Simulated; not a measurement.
Results of r²SCAN (plane waves, PAW) for rock-salt LiBr.

Settings: plane-wave cutoff 560 eV, 10×10×10 k mesh, Fermi–Dirac smearing 0.01 eV, scalar-relativistic PAW data made under PBE.

Equation-of-state points:

| V (Å³/atom) | E − E_lowest (meV/atom) |
|---|---|
| 19.336 | 7.21 |
| 19.748 | 3.09 |
| 20.159 | 0.74 |
| 20.570 | 0.00 |
| 20.982 | 0.69 |
| 21.393 | 2.66 |
| 21.805 | 5.79 |

Q: Fit the third-order Birch–Murnaghan equation and give B0 and B′.

A: V0 = 20.571 Å³/atom, B0 = 27.9 GPa, B′ = 4.4 (fit to the energies at full precision).

Measured, for comparison: bulk modulus 26.3 GPa (4 K, zero-point motion not removed; as tabulated in Doll and Stoll (1998), arXiv:cond-mat/9801031); equilibrium volume per atom 20.34 Å³/atom (low temperature, zero-point motion not removed; as tabulated in Doll and Stoll (1998), arXiv:cond-mat/9801031). Computed (rounded) less measured: bulk modulus +6 %, equilibrium volume per atom +1.1 %.

It cost around 27 core-seconds (rough) of CPU time.
